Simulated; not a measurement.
# AlP₂H (triplet): PBE, r2SCAN, PBE0, B3LYP, r2SCANh over vertical spin and charge gaps and displaced geometries, cc-pVDZ

Aim: run AlP₂H (triplet) with these functionals over vertical spin and charge gaps and displaced geometries, and hold them against the top wave-function level at the same points.

Method: cc-pVDZ, all electrons in the functionals; program: unnamed code, Gaussian basis.

To be run: PBE, r2SCAN, PBE0, B3LYP, r2SCANh, at charge 0, triplet; charge 0, singlet; charge 0, quintet; charge 1, doublet; charge 1, quartet; displaced geometry v1; displaced geometry v2 (not every functional at every point).

23 further runs of the same task are left out: 1 for a known fault of the program, 9 that didn't finish, 13 set aside as unsound or not needed.

### 1 What is computed

The geometry is a PBE0/def2-TZVP stationary point (not a proven minimum).

4 atoms, charge 0, spin multiplicity 3.

Atoms are counted from 1 here; the program's logs count them from 0.

Bond lengths: P1–Al2 2.241 Å, Al2–P3 2.191 Å, P3–H4 1.438 Å. Angles: P1–Al2–P3 179.9°, Al2–P3–H4 82.1°.

No dispersion term is added. B3LYP takes the VWN-RPA correlation.

The geometry shown and the zero of energy belong to the point charge 0, triplet. The yardstick, UCCSD(T), and other wave-function levels (R restricted, U unrestricted, valence and pair active spaces) come from earlier runs.

### 2 PBE, charge 0, triplet

Input file in.yaml:

```yaml
crystal:
  periodic: [false, false, false]
  atoms:
    - {symbol: P, position_ang: [0.000007, -0.304246, 2.733079]}
    - {symbol: Al, position_ang: [-0.000015, -0.348696, 0.492088]}
    - {symbol: P, position_ang: [0.000008, -0.387284, -1.698244]}
    - {symbol: H, position_ang: [0.000000, 1.040227, -1.526924]}
basis:
  gaussian: {orbitals: cc-pVDZ}
magnetization: {spin_polarized: true, initial_magnetization: 2}
hamiltonian: {xc: {name: PBE}}
output: {orbitals: {seedname: orbitals}}
```

Started as:

```bash
$ dft run in.yaml --threads 1 --pin off --events-out ev --progress --plain --max-ram 2393MiB
```

The program printed, cut to the lines that bear on the results:

```text
Functional definition: PBE
  name "PBE"
  cite "Perdew, Burke & Ernzerhof, Phys. Rev. Lett. 77, 3865 (1996) doi:10.1103/PhysRevLett.77.3865"
  parent pbe
[...]
612 factors; integrals over basis functions are off by at most 9.8e-4 eV
[...]
mean field -25176.56170104 eV, -925.2215772269 hartree, gradient 2.3e-5 eV, S^2 2.018360; 6 other end points of the search recorded, 0 dependent functions left out
reference -25176.56173467 eV, -925.2215784625 hartree; 23, 21 occupied and 36, 38 virtual orbitals, 612 factors
Total energy: -25176.56173467 eV, -925.2215784625 hartree
```

It took 4.8 s on 1 thread of Arm Neoverse V1, shared host.

From the report: ⟨S²⟩ of the determinant 2.018 (pure triplet: 2.00).

### 3 PBE, charge 0, singlet

Edit in.yaml of step 2 so:

```diff
@@ -9,3 +9,3 @@
   gaussian: {orbitals: cc-pVDZ}
-magnetization: {spin_polarized: true, initial_magnetization: 2}
+magnetization: {spin_polarized: true, initial_magnetization: 0}
 hamiltonian: {xc: {name: PBE}}
```

Launched as before.

The program printed, cut to the lines that bear on the results:

```text
Functional definition: PBE
  name "PBE"
  cite "Perdew, Burke & Ernzerhof, Phys. Rev. Lett. 77, 3865 (1996) doi:10.1103/PhysRevLett.77.3865"
  parent pbe
[...]
612 factors; integrals over basis functions are off by at most 9.8e-4 eV
[...]
mean field -25176.38705116 eV, -925.2151589623 hartree, gradient 1.8e-6 eV, S^2 1.013574; 9 other end points of the search recorded, 0 dependent functions left out
reference -25176.38708494 eV, -925.2151602033 hartree; 22, 22 occupied and 37, 37 virtual orbitals, 612 factors
Total energy: -25176.38708494 eV, -925.2151602033 hartree
```

Run time: 21 s. Hardware: 1 thread of Arm Neoverse V1, shared host.

From the report: ⟨S²⟩ of the determinant 1.014 (pure singlet: 0.00). The determinant is far from a pure spin state, so its energy mixes those of several spin states (harmless only where they are near-degenerate, as at dissociation).

From charge 0, triplet: +16.9 kJ/mol.

### 4 PBE, charge 0, quintet

Edit in.yaml of step 3 so:

```diff
@@ -9,3 +9,3 @@
   gaussian: {orbitals: cc-pVDZ}
-magnetization: {spin_polarized: true, initial_magnetization: 0}
+magnetization: {spin_polarized: true, initial_magnetization: 4}
 hamiltonian: {xc: {name: PBE}}
```

Same command.

The program printed, cut to the lines that bear on the results:

```text
Functional definition: PBE
  name "PBE"
  cite "Perdew, Burke & Ernzerhof, Phys. Rev. Lett. 77, 3865 (1996) doi:10.1103/PhysRevLett.77.3865"
  parent pbe
[...]
612 factors; integrals over basis functions are off by at most 9.8e-4 eV
[...]
mean field -25173.55477850 eV, -925.1110748616 hartree, gradient 7.6e-6 eV, S^2 6.006679; 10 other end points of the search recorded, 0 dependent functions left out
reference -25173.55481529 eV, -925.1110762135 hartree; 24, 20 occupied and 35, 39 virtual orbitals, 612 factors
Total energy: -25173.55481529 eV, -925.1110762135 hartree
```

Wall time 11 s (1 thread of Arm Neoverse V1, shared host).

From the report: ⟨S²⟩ of the determinant 6.007 (pure quintet: 6.00).

From charge 0, triplet: +290.1 kJ/mol.

### 5 PBE, charge 1, doublet

Edit in.yaml of step 4 so:

```diff
@@ -9,3 +9,4 @@
   gaussian: {orbitals: cc-pVDZ}
-magnetization: {spin_polarized: true, initial_magnetization: 4}
+total_charge: 1
+magnetization: {spin_polarized: true, initial_magnetization: 1}
 hamiltonian: {xc: {name: PBE}}
```

Launched as before.

The program printed, cut to the lines that bear on the results:

```text
Functional definition: PBE
  name "PBE"
  cite "Perdew, Burke & Ernzerhof, Phys. Rev. Lett. 77, 3865 (1996) doi:10.1103/PhysRevLett.77.3865"
  parent pbe
[...]
612 factors; integrals over basis functions are off by at most 9.8e-4 eV
[...]
mean field -25168.62044157 eV, -924.9297413242 hartree, gradient 1.3e-5 eV, S^2 1.637627; 7 other end points of the search recorded, 0 dependent functions left out
reference -25168.62047604 eV, -924.9297425908 hartree; 22, 21 occupied and 37, 38 virtual orbitals, 612 factors
Total energy: -25168.62047604 eV, -924.9297425908 hartree
```

It took 11 s on 1 thread of Arm Neoverse V1, shared host.

From the report: ⟨S²⟩ of the determinant 1.638 (pure doublet: 0.75). The determinant is far from a pure spin state, so its energy mixes those of several spin states (harmless only where they are near-degenerate, as at dissociation).

From charge 0, triplet: +766.2 kJ/mol.

### 6 PBE, charge 1, quartet

Edit in.yaml of step 5 so:

```diff
@@ -10,3 +10,3 @@
 total_charge: 1
-magnetization: {spin_polarized: true, initial_magnetization: 1}
+magnetization: {spin_polarized: true, initial_magnetization: 3}
 hamiltonian: {xc: {name: PBE}}
```

Launched as before.

The program printed, cut to the lines that bear on the results:

```text
Functional definition: PBE
  name "PBE"
  cite "Perdew, Burke & Ernzerhof, Phys. Rev. Lett. 77, 3865 (1996) doi:10.1103/PhysRevLett.77.3865"
  parent pbe
[...]
612 factors; integrals over basis functions are off by at most 9.8e-4 eV
[...]
mean field -25168.52541961 eV, -924.9262493314 hartree, gradient 7.1e-5 eV, S^2 3.757082; 2 other end points of the search recorded, 0 dependent functions left out
reference -25168.52545583 eV, -924.9262506626 hartree; 23, 20 occupied and 36, 39 virtual orbitals, 612 factors
Total energy: -25168.52545583 eV, -924.9262506626 hartree
```

Wall time 3 s (1 thread of Arm Neoverse V1, shared host).

From the report: ⟨S²⟩ of the determinant 3.757 (pure quartet: 3.75).

From charge 0, triplet: +775.4 kJ/mol.

### 7 PBE, displaced geometry v1

Input file in.yaml:

```yaml
crystal:
  periodic: [false, false, false]
  atoms:
    - {symbol: P, position_ang: [0.002344, -0.306091, 2.755300]}
    - {symbol: Al, position_ang: [0.001489, -0.366683, 0.503156]}
    - {symbol: P, position_ang: [0.049476, -0.345961, -1.729789]}
    - {symbol: H, position_ang: [-0.053309, 1.018735, -1.528667]}
basis:
  gaussian: {orbitals: cc-pVDZ}
magnetization: {spin_polarized: true, initial_magnetization: 2}
hamiltonian: {xc: {name: PBE}}
output: {orbitals: {seedname: orbitals}}
```

The command is unchanged.

The program printed, cut to the lines that bear on the results:

```text
Functional definition: PBE
  name "PBE"
  cite "Perdew, Burke & Ernzerhof, Phys. Rev. Lett. 77, 3865 (1996) doi:10.1103/PhysRevLett.77.3865"
  parent pbe
[...]
612 factors; integrals over basis functions are off by at most 7.6e-4 eV
[...]
mean field -25176.51892288 eV, -925.2200051583 hartree, gradient 1.2e-5 eV, S^2 2.019952; 6 other end points of the search recorded, 0 dependent functions left out
reference -25176.51895653 eV, -925.2200063950 hartree; 23, 21 occupied and 36, 38 virtual orbitals, 612 factors
Total energy: -25176.51895653 eV, -925.2200063950 hartree
```

Wall time 6 s (1 thread of Arm Neoverse V1, shared host).

From the report: ⟨S²⟩ of the determinant 2.020 (pure triplet: 2.00).

From charge 0, triplet: +4.1 kJ/mol.

### 8 PBE, displaced geometry v2

Input file in.yaml:

```yaml
crystal:
  periodic: [false, false, false]
  atoms:
    - {symbol: P, position_ang: [0.064575, -0.280497, 2.723921]}
    - {symbol: Al, position_ang: [-0.100321, -0.316574, 0.494523]}
    - {symbol: P, position_ang: [-0.023677, -0.387585, -1.703989]}
    - {symbol: H, position_ang: [0.059423, 0.984656, -1.514455]}
basis:
  gaussian: {orbitals: cc-pVDZ}
magnetization: {spin_polarized: true, initial_magnetization: 2}
hamiltonian: {xc: {name: PBE}}
output: {orbitals: {seedname: orbitals}}
```

Launched as before.

The program printed, cut to the lines that bear on the results:

```text
Functional definition: PBE
  name "PBE"
  cite "Perdew, Burke & Ernzerhof, Phys. Rev. Lett. 77, 3865 (1996) doi:10.1103/PhysRevLett.77.3865"
  parent pbe
[...]
612 factors; integrals over basis functions are off by at most 7.8e-4 eV
[...]
mean field -25176.50449954 eV, -925.2194751106 hartree, gradient 8.3e-6 eV, S^2 2.018803; 6 other end points of the search recorded, 0 dependent functions left out
reference -25176.50453313 eV, -925.2194763447 hartree; 23, 21 occupied and 36, 38 virtual orbitals, 612 factors
Total energy: -25176.50453313 eV, -925.2194763447 hartree
```

Run time: 5.5 s. Hardware: 1 thread of Arm Neoverse V1, shared host.

From the report: ⟨S²⟩ of the determinant 2.019 (pure triplet: 2.00).

From charge 0, triplet: +5.5 kJ/mol.

### 9 r2SCAN, charge 0, triplet

Input file in.yaml:

```yaml
crystal:
  periodic: [false, false, false]
  atoms:
    - {symbol: P, position_ang: [0.000007, -0.304246, 2.733079]}
    - {symbol: Al, position_ang: [-0.000015, -0.348696, 0.492088]}
    - {symbol: P, position_ang: [0.000008, -0.387284, -1.698244]}
    - {symbol: H, position_ang: [0.000000, 1.040227, -1.526924]}
basis:
  gaussian: {orbitals: cc-pVDZ}
magnetization: {spin_polarized: true, initial_magnetization: 2}
hamiltonian: {xc: {name: r2SCAN}}
output: {forces: true}
```

Launched as before.

The program printed:

```text
Functional definition: r2SCAN
  name "r2SCAN"
  cite "Furness, Kaplan, Ning, Perdew & Sun, J. Phys. Chem. Lett. 11, 8208 (2020) doi:10.1021/acs.jpclett.0c02405"
  cite "Furness, Kaplan, Ning, Perdew & Sun, J. Phys. Chem. Lett. 11, 9248 (2020) doi:10.1021/acs.jpclett.0c03077"
  parent r2scan
  parameter k0 = 0.174
  parameter k1 = 0.065
  parameter a1 = 4.9479
  exchange = r2scan_x(k0 = k0, k1 = k1, a1 = a1)
  correlation = r2scan_c
612 factors; integrals over basis functions are off by at most 9.8e-4 eV
mean field evaluation 1: about -25184.5351 eV, gradient 1.5e1 eV
mean field evaluation 2: about -25153.7185 eV, gradient 5.2e1 eV
mean field evaluation 4: about -25185.4579 eV, gradient 1.0e1 eV
mean field evaluation 8: about -25186.6560 eV, gradient 2.4e-1 eV
mean field evaluation 16: about -25186.6573 eV, gradient 2.8e-4 eV
mean field evaluation 32: about -25186.5994 eV, gradient 2.2e0 eV
mean field -25186.65725860 eV, -925.5925821241 hartree, gradient 9.7e-6 eV, S^2 2.048331; 5 other end points of the search recorded, 0 dependent functions left out
the calculation of the forces begins
reference -25186.65727025 eV, -925.5925825521 hartree; 23, 21 occupied and 36, 38 virtual orbitals, 612 factors
Total energy: -25186.65727025 eV, -925.5925825521 hartree
Atom 0 at     0.000007    -0.304246     2.733079 Å, force    -0.000006     0.003431     0.155851 eV/Å
Atom 1 at    -0.000015    -0.348696     0.492088 Å, force     0.000010    -0.014183     0.260523 eV/Å
Atom 2 at     0.000008    -0.387284    -1.698244 Å, force    -0.000003    -0.254113    -0.420942 eV/Å
Atom 3 at     0.000000     1.040227    -1.526924 Å, force    -0.000001     0.264865     0.004568 eV/Å
Dipole moment:    -0.000009     0.075266     0.077240 e Å
```

Wall time 12 s (1 thread of Arm Neoverse V1, shared host).

From the report: ⟨S²⟩ of the determinant 2.048 (pure triplet: 2.00).

### 10 r2SCAN, charge 0, singlet

Edit in.yaml of step 9 so:

```diff
@@ -9,4 +9,3 @@
   gaussian: {orbitals: cc-pVDZ}
-magnetization: {spin_polarized: true, initial_magnetization: 2}
+magnetization: {spin_polarized: true, initial_magnetization: 0}
 hamiltonian: {xc: {name: r2SCAN}}
-output: {forces: true}
```

Same command.

The program printed, cut to the lines that bear on the results:

```text
Functional definition: r2SCAN
  name "r2SCAN"
  cite "Furness, Kaplan, Ning, Perdew & Sun, J. Phys. Chem. Lett. 11, 8208 (2020) doi:10.1021/acs.jpclett.0c02405"
  cite "Furness, Kaplan, Ning, Perdew & Sun, J. Phys. Chem. Lett. 11, 9248 (2020) doi:10.1021/acs.jpclett.0c03077"
  parent r2scan
[...]
612 factors; integrals over basis functions are off by at most 9.8e-4 eV
[...]
mean field -25186.47442204 eV, -925.5858630046 hartree, gradient 5.9e-6 eV, S^2 1.037558; 10 other end points of the search recorded, 0 dependent functions left out
reference -25186.47443371 eV, -925.5858634332 hartree; 22, 22 occupied and 37, 37 virtual orbitals, 612 factors
Total energy: -25186.47443371 eV, -925.5858634332 hartree
```

Wall time 50 s (1 thread of Arm Neoverse V1, shared host).

From the report: ⟨S²⟩ of the determinant 1.038 (pure singlet: 0.00). The determinant is far from a pure spin state, so its energy mixes those of several spin states (harmless only where they are near-degenerate, as at dissociation).

From charge 0, triplet: +17.6 kJ/mol.

### 11 r2SCAN, charge 0, quintet

Edit in.yaml of step 10 so:

```diff
@@ -9,3 +9,4 @@
   gaussian: {orbitals: cc-pVDZ}
-magnetization: {spin_polarized: true, initial_magnetization: 0}
+magnetization: {spin_polarized: true, initial_magnetization: 4}
 hamiltonian: {xc: {name: r2SCAN}}
+output: {forces: true}
```

The command is unchanged.

The program printed:

```text
Functional definition: r2SCAN
  name "r2SCAN"
  cite "Furness, Kaplan, Ning, Perdew & Sun, J. Phys. Chem. Lett. 11, 8208 (2020) doi:10.1021/acs.jpclett.0c02405"
  cite "Furness, Kaplan, Ning, Perdew & Sun, J. Phys. Chem. Lett. 11, 9248 (2020) doi:10.1021/acs.jpclett.0c03077"
  parent r2scan
  parameter k0 = 0.174
  parameter k1 = 0.065
  parameter a1 = 4.9479
  exchange = r2scan_x(k0 = k0, k1 = k1, a1 = a1)
  correlation = r2scan_c
612 factors; integrals over basis functions are off by at most 9.8e-4 eV
mean field evaluation 1: about -25182.8374 eV, gradient 9.8e0 eV
mean field evaluation 2: about -25182.6154 eV, gradient 1.1e1 eV
mean field evaluation 4: about -25183.7126 eV, gradient 1.1e0 eV
mean field evaluation 8: about -25183.7380 eV, gradient 1.8e-1 eV
mean field evaluation 16: about -25183.7388 eV, gradient 5.0e-3 eV
mean field evaluation 32: about -25181.6305 eV, gradient 8.0e0 eV
mean field evaluation 64: about -25182.2163 eV, gradient 3.6e0 eV
mean field -25183.73876563 eV, -925.4853294858 hartree, gradient 1.2e-5 eV, S^2 6.014505; 10 other end points of the search recorded, 0 dependent functions left out
the calculation of the forces begins
reference -25183.73877826 eV, -925.4853299498 hartree; 24, 20 occupied and 35, 39 virtual orbitals, 612 factors
Total energy: -25183.73877826 eV, -925.4853299498 hartree
Atom 0 at     0.000007    -0.304246     2.733079 Å, force     0.000276    -0.903985     2.591780 eV/Å
Atom 1 at    -0.000015    -0.348696     0.492088 Å, force    -0.000564     1.997323     0.520900 eV/Å
Atom 2 at     0.000008    -0.387284    -1.698244 Å, force     0.000319    -0.978529    -3.192513 eV/Å
Atom 3 at     0.000000     1.040227    -1.526924 Å, force    -0.000032    -0.114809     0.079833 eV/Å
Dipole moment:     0.000088    -0.247203    -0.004965 e Å
```

Wall time 31 s (1 thread of Arm Neoverse V1, shared host).

From the report: ⟨S²⟩ of the determinant 6.015 (pure quintet: 6.00).

From charge 0, triplet: +281.6 kJ/mol.

### 12 r2SCAN, charge 1, doublet

Edit in.yaml of step 11 so:

```diff
@@ -9,3 +9,4 @@
   gaussian: {orbitals: cc-pVDZ}
-magnetization: {spin_polarized: true, initial_magnetization: 4}
+total_charge: 1
+magnetization: {spin_polarized: true, initial_magnetization: 1}
 hamiltonian: {xc: {name: r2SCAN}}
```

Launched as before.

The program printed, cut to the lines that bear on the results:

```text
Functional definition: r2SCAN
  name "r2SCAN"
  cite "Furness, Kaplan, Ning, Perdew & Sun, J. Phys. Chem. Lett. 11, 8208 (2020) doi:10.1021/acs.jpclett.0c02405"
  cite "Furness, Kaplan, Ning, Perdew & Sun, J. Phys. Chem. Lett. 11, 9248 (2020) doi:10.1021/acs.jpclett.0c03077"
  parent r2scan
[...]
612 factors; integrals over basis functions are off by at most 9.8e-4 eV
[...]
Total energy: -25178.72641801 eV, -925.3011291082 hartree
Atom 0 at     0.000007    -0.304246     2.733079 Å, force     0.000002     0.013708     0.884709 eV/Å
Atom 1 at    -0.000015    -0.348696     0.492088 Å, force    -0.000011    -0.047903     0.608911 eV/Å
Atom 2 at     0.000008    -0.387284    -1.698244 Å, force     0.000009    -0.244420    -1.428183 eV/Å
Atom 3 at     0.000000     1.040227    -1.526924 Å, force    -0.000001     0.278615    -0.065437 eV/Å
Dipole moment:    -0.000013     0.090449     0.007116 e Å
```

Run time: 34 s. Hardware: 1 thread of Arm Neoverse V1, shared host.

From the report: ⟨S²⟩ of the determinant 1.698 (pure doublet: 0.75). The determinant is far from a pure spin state, so its energy mixes those of several spin states (harmless only where they are near-degenerate, as at dissociation).

From charge 0, triplet: +765.2 kJ/mol.

### 13 r2SCAN, charge 1, quartet

Edit in.yaml of step 12 so:

```diff
@@ -10,4 +10,3 @@
 total_charge: 1
-magnetization: {spin_polarized: true, initial_magnetization: 1}
+magnetization: {spin_polarized: true, initial_magnetization: 3}
 hamiltonian: {xc: {name: r2SCAN}}
-output: {forces: true}
```

The command is unchanged.

The program printed, cut to the lines that bear on the results:

```text
Functional definition: r2SCAN
  name "r2SCAN"
  cite "Furness, Kaplan, Ning, Perdew & Sun, J. Phys. Chem. Lett. 11, 8208 (2020) doi:10.1021/acs.jpclett.0c02405"
  cite "Furness, Kaplan, Ning, Perdew & Sun, J. Phys. Chem. Lett. 11, 9248 (2020) doi:10.1021/acs.jpclett.0c03077"
  parent r2scan
[...]
612 factors; integrals over basis functions are off by at most 9.8e-4 eV
[...]
mean field -25178.65387964 eV, -925.2984633722 hartree, gradient 5.7e-5 eV, S^2 3.763726; 3 other end points of the search recorded, 0 dependent functions left out
reference -25178.65389215 eV, -925.2984638321 hartree; 23, 20 occupied and 36, 39 virtual orbitals, 612 factors
Total energy: -25178.65389215 eV, -925.2984638321 hartree
```

It took 7.5 s on 1 thread of Arm Neoverse V1, shared host.

From the report: ⟨S²⟩ of the determinant 3.764 (pure quartet: 3.75).

From charge 0, triplet: +772.2 kJ/mol.

### 14 r2SCAN, displaced geometry v1

Input file in.yaml:

```yaml
crystal:
  periodic: [false, false, false]
  atoms:
    - {symbol: P, position_ang: [0.002344, -0.306091, 2.755300]}
    - {symbol: Al, position_ang: [0.001489, -0.366683, 0.503156]}
    - {symbol: P, position_ang: [0.049476, -0.345961, -1.729789]}
    - {symbol: H, position_ang: [-0.053309, 1.018735, -1.528667]}
basis:
  gaussian: {orbitals: cc-pVDZ}
magnetization: {spin_polarized: true, initial_magnetization: 2}
hamiltonian: {xc: {name: r2SCAN}}
```

Same command.

The program printed, cut to the lines that bear on the results:

```text
Functional definition: r2SCAN
  name "r2SCAN"
  cite "Furness, Kaplan, Ning, Perdew & Sun, J. Phys. Chem. Lett. 11, 8208 (2020) doi:10.1021/acs.jpclett.0c02405"
  cite "Furness, Kaplan, Ning, Perdew & Sun, J. Phys. Chem. Lett. 11, 9248 (2020) doi:10.1021/acs.jpclett.0c03077"
  parent r2scan
[...]
612 factors; integrals over basis functions are off by at most 7.6e-4 eV
[...]
mean field -25186.61591275 eV, -925.5910626921 hartree, gradient 2.0e-5 eV, S^2 2.052775; 5 other end points of the search recorded, 0 dependent functions left out
reference -25186.61592440 eV, -925.5910631204 hartree; 23, 21 occupied and 36, 38 virtual orbitals, 612 factors
Total energy: -25186.61592440 eV, -925.5910631204 hartree
```

Run time: 12 s. Hardware: 1 thread of Arm Neoverse V1, shared host.

From the report: ⟨S²⟩ of the determinant 2.053 (pure triplet: 2.00).

From charge 0, triplet: +4.0 kJ/mol.

[end of part 1 of 3]
